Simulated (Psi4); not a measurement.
# wB97X/def2-SVP run of C5H6 (2-methyl-1-buten-3-yne)

Aim: the energy change on altering one bond length of C5H6 (2-methyl-1-buten-3-yne) at wB97X/def2-SVP, from 2 runs. The job is set up through a Python script.

The results are computed with Psi4 1.11.

2 further runs of the same task are left out: 2 set aside as unsound or not needed.

**The experiment to reproduce.**

NIST CCCBDB quotes, for the gas: dipole moment 0.51 D.

How close the calculation comes is told below.

## Step 1: The molecule

C5H6: 11 atoms, total charge 0, spin state singlet. SMILES: `C#CC(=C)C`. Geometry: relaxed at PBE0-D4/def2-TZVP.

Bond lengths: C1–C2 1.203 Å, C2–C3 1.426 Å, C3–C4 1.335 Å, C3–C5 1.500 Å, C1–H6 1.064 Å, C4–H7 1.084 Å, C4–H8 1.082 Å, C5–H9 1.093 Å, C5–H10 1.093 Å, C5–H11 1.090 Å. Some angles: C1–C2–C3 177.6°, C2–C3–C4 120.8°, C2–C3–C5 116.1°, C4–C3–C5 123.1°, C2–C1–H6 179.2°, C3–C4–H7 120.7°, C3–C4–H8 121.4°, C3–C5–H9 110.6°, C3–C5–H10 110.6°, C3–C5–H11 110.8°.

## Step 2: The energy at wB97X/def2-SVP

calc.py

```python
import psi4

psi4.set_memory('1600 MB')
psi4.set_num_threads(1)
psi4.core.set_output_file('run.log', False)

m = psi4.geometry("""
C     -1.345100     1.765600     1.023600
C     -0.786700     0.836000     0.502900
C     -0.073000    -0.237900    -0.105500
C     -0.718400    -1.309500    -0.570900
C      1.416500    -0.080200    -0.182900
H     -1.852900     2.580700     1.482100
H     -0.174900    -2.125300    -1.033200
H     -1.795300    -1.393800    -0.500600
H      1.842600     0.040200     0.816500
H      1.678700     0.815000    -0.752400
H      1.874100    -0.947800    -0.659100
units angstrom
symmetry c1
""")

options = {'basis': 'def2-SVP', 'puream': True, 'e_convergence': 1e-09, 'd_convergence': 1e-08, 'scf_type': 'pk', 'dft_radial_points': 99, 'dft_spherical_points': 590}
psi4.set_options(options)

result, w = psi4.energy("wb97x", molecule=m, return_wfn=True)
psi4.oeprop(w, "MAYER_INDICES", "LOWDIN_CHARGES", "DIPOLE")
print(f'total energy {result:.8f} hartree = {result * 27.211386:.5f} eV')
```

Run with:

```bash
$ python calc.py
```

run.log:

```text
[...]
  Running in c1 symmetry.
[...]
  Nuclear repulsion =  143.477209785200586
[...]
  Multiplicity = 1
[...]
  Nalpha       = 18
  Nbeta        = 18
[...]
    Number of basis functions: 100
[...]
   @RKS iter   1:  -193.69580125872690   -7.96623e-01   5.11316e-03 DIIS/ADIIS
[...]
   @RKS iter  13:  -193.85148893888552   -3.66640e-12   3.50337e-09 DIIS
[...]
    Orbital Energies [Eh]
    ---------------------
    Doubly Occupied:
       1A    -10.300800     2A    -10.275116     3A    -10.274386
       4A    -10.274133     5A    -10.270078     6A     -0.951624
       7A     -0.857295     8A     -0.817108     9A     -0.721491
      10A     -0.629745    11A     -0.594617    12A     -0.555354
      13A     -0.536316    14A     -0.494379    15A     -0.475641
      16A     -0.429186    17A     -0.382036    18A     -0.337613
[...]
  @RKS Final Energy:  -193.85148893888552
   => Energetics <=
    Nuclear Repulsion Energy =            143.4772097852005857
    One-Electron Energy =                -543.0309660524933406
    Two-Electron Energy =                 225.7716681358524511
    DFT Exchange-Correlation Energy =     -20.0694008074452022
    Empirical Dispersion Energy =           0.0000000000000000
    VV10 Nonlocal Energy =                  0.0000000000000000
    Total Energy =                       -193.8514889388855238
[...]
 Multipole Moments:
 ------------------------------------------------------------------------------------
     Multipole            Electronic (a.u.)      Nuclear  (a.u.)        Total (a.u.)
 ------------------------------------------------------------------------------------
 L = 1.  Multiply by 2.5417464519 to convert [e a0] to [Debye]
 Dipole X            :         -2.7073512            2.8788299            0.1714787
 Dipole Y            :          1.8184260           -1.8734358           -0.0550098
 Dipole Z            :          1.1871449           -1.2326114           -0.0454665
 Magnitude           :                                                    0.1857370
[...]
```

The script printed:

```text
total energy -193.85148894 hartree = -5274.96769 eV
```

Run time: 42 s. Hardware: 1 thread of Intel Xeon Platinum 8259CL at 2.50GHz (Skylake/Cascade Lake), shared host; peak memory 0.88 GiB.

## Step 3: The distorted shape: energy and gradient at wB97X/def2-SVP

calc.py

```python
import psi4

psi4.set_memory('1600 MB')
psi4.set_num_threads(1)
psi4.core.set_output_file('output.dat', False)

molecule = psi4.geometry("""
0 1
C     -1.701933     2.302525     1.327786
C     -1.143533     1.372925     0.807086
C     -0.073000    -0.237900    -0.105500
C     -0.718400    -1.309500    -0.570900
C      1.416500    -0.080200    -0.182900
H     -2.209733     3.117625     1.786286
H     -0.174900    -2.125300    -1.033200
H     -1.795300    -1.393800    -0.500600
H      1.842600     0.040200     0.816500
H      1.678700     0.815000    -0.752400
H      1.874100    -0.947800    -0.659100
symmetry c1
""")

psi4.set_options({
    'basis': 'def2-SVP',
    'puream': True,
    'e_convergence': 1e-09,
    'd_convergence': 1e-08,
    'scf_type': 'pk',
    'dft_radial_points': 99,
    'dft_spherical_points': 590,
})

e, wfn = psi4.gradient("wb97x", return_wfn=True)
psi4.oeprop(wfn, "MAYER_INDICES", "DIPOLE", "WIBERG_LOWDIN_INDICES", title="WB97X")
print('gradient / Eh bohr^-1')
print(e.np.round(6))
print(f'energy = {wfn.energy():.10f} Eh')
```

Run with:

```bash
$ python calc.py
```

output.dat, cut to the lines that bear on the results:

```text
[...]
  Running in c1 symmetry.
[...]
  Nuclear repulsion =  130.721473144897374
[...]
  Multiplicity = 1
[...]
  Nalpha       = 18
  Nbeta        = 18
[...]
    Number of basis functions: 100
[...]
   @RKS iter   1:  -193.56181276189056   -1.27129e+00   5.55651e-03 DIIS/ADIIS
[...]
   @RKS iter  12:  -193.73479922417837   -1.23919e-11   9.48566e-09 DIIS
[...]
    Orbital Energies [Eh]
    ---------------------
    Doubly Occupied:
       1A    -10.366032     2A    -10.293046     3A    -10.292829
       4A    -10.286605     5A    -10.256858     6A     -0.936756
       7A     -0.844760     8A     -0.829852     9A     -0.664391
      10A     -0.627936    11A     -0.586630    12A     -0.556690
      13A     -0.543685    14A     -0.497328    15A     -0.439777
      16A     -0.393788    17A     -0.375444    18A     -0.367162
[...]
  @RKS Final Energy:  -193.73479922417837
   => Energetics <=
    Nuclear Repulsion Energy =            130.7214731448973737
    One-Electron Energy =                -517.4172640223694088
    Two-Electron Energy =                 212.8716219300476098
    DFT Exchange-Correlation Energy =     -19.9106302767539205
    Empirical Dispersion Energy =           0.0000000000000000
    VV10 Nonlocal Energy =                  0.0000000000000000
    Total Energy =                       -193.7347992241783743
[...]
  -Total Gradient:
     Atom            X                  Y                   Z
    ------   -----------------  -----------------  -----------------
       1        0.003490129810    -0.004531795684    -0.002619630606
       2       -0.058891838655     0.088753244127     0.050279132291
       3        0.027857515036    -0.032285952791    -0.018971029804
       4        0.013021288768    -0.029545234885    -0.016044866672
       5        0.012523330319    -0.021315641744    -0.012008458576
       6        0.004460845027    -0.007460204905    -0.004174536515
       7       -0.006600409758     0.003137086883     0.002243777756
       8        0.007340140114     0.001546597384    -0.000001970087
       9       -0.002818686135    -0.000316122736    -0.004556052841
      10       -0.002079363958    -0.004122658684     0.002987924556
      11        0.001702513593     0.006144778582     0.002867439492
[...]
```

Standard output:

```text
gradient / Eh bohr^-1
[[ 3.4900e-03 -4.5320e-03 -2.6200e-03]
 [-5.8892e-02  8.8753e-02  5.0279e-02]
 [ 2.7858e-02 -3.2286e-02 -1.8971e-02]
 [ 1.3021e-02 -2.9545e-02 -1.6045e-02]
 [ 1.2523e-02 -2.1316e-02 -1.2008e-02]
 [ 4.4610e-03 -7.4600e-03 -4.1750e-03]
 [-6.6000e-03  3.1370e-03  2.2440e-03]
 [ 7.3400e-03  1.5470e-03 -2.0000e-06]
 [-2.8190e-03 -3.1600e-04 -4.5560e-03]
 [-2.0790e-03 -4.1230e-03  2.9880e-03]
 [ 1.7030e-03  6.1450e-03  2.8670e-03]]
energy = -193.7347992242 Eh
```

Run time: 62 s. Hardware: 1 thread of Intel Xeon Platinum 8259CL at 2.50GHz (Skylake/Cascade Lake), shared host; peak memory 0.87 GiB.

## Step 4: What came out

At wB97X/def2-SVP:

| quantity | value |
| --- | --- |
| first shape: total energy | -193.85149 Eh |
| first shape: dipole moment | 0.47 D |
| first shape: HOMO energy | -9.19 eV |
| first shape: LUMO energy | 1.62 eV |
| first shape: HOMO–LUMO gap | 10.81 eV |
| distorted shape: total energy | -193.73480 Eh |
| distorted shape: dipole moment | 2.12 D |
| distorted shape: HOMO energy | -9.99 eV |
| distorted shape: LUMO energy | 1.03 eV |
| distorted shape: HOMO–LUMO gap | 11.03 eV |
| distorted shape: largest force on an atom | 6.057 eV/Å |
| energy change with the C2–C3 bond stretched from 1.426 to 2.139 Å | 3.175 eV |

What this shows: With the C2–C3 bond stretched from 1.426 to 2.139 Å the energy rises by 3.18 eV (73 kcal/mol). The first shape isn't relaxed at this level, so the change isn't measured from a minimum. Experiment gives 0.51 D for the dipole moment (NIST CCCBDB), so the computed value is 0.04 D (7 %) too low.
